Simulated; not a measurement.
System: rock-salt TiN. Method: r²SCAN (PAW).

Numerical settings: plane-wave cutoff 560 eV, 22×22×22 k mesh, Fermi–Dirac smearing 0.05 eV, no spin polarisation, scalar-relativistic PAW data made under PBE.

Pressure at four volumes; x = ln(V/9.478 Å³). One pressure is withheld.

```tsv
V (Å³/atom)	x	P (GPa)
8.909	-0.0619	20.83
9.478	0.0000	0.01
9.857	0.0392	-10.66
10.047	0.0583	?
```

**Question.** Pass a parabola P(x) through the three rows shown, estimate the bulk modulus and its pressure derivative near zero pressure, and predict the withheld pressure.

**Answer.** Slopes between the rows: (0.01 − (20.83))/(0.0000 − (-0.0619)) = -336.35 and (-10.66 − (0.01))/(0.0392 − (0.0000)) = -272.19 GPa. Their difference over the span 0.1011 is c = 64.16/0.1011 = 634.6 GPa, so P(x) = 20.83 + (-336.35)(x − (-0.0619)) + 634.6 (x − (-0.0619))(x − (0.0000)). At the middle row B = −dP/dx = −[-336.35 + 634.6 × 0.0619] = 297.1 GPa, and B′ = dB/dP = 2c/B = 4.3. At x = 0.0583 the parabola gives -15.15 GPa; the run gives -15.22 GPa. The Birch–Murnaghan fit to the energies at all volumes has B0 = 295 GPa and B′ = 4.2.

Measured, for comparison: bulk modulus 288 GPa (temperature not stated, no zero-point or thermal correction; as tabulated in Krasnenko and Brik (2013), arXiv:1306.3139). Computed (rounded) less measured: bulk modulus +2 %. A static lattice is as a rule a little smaller and stiffer than an uncorrected measurement, which can account for part of this.
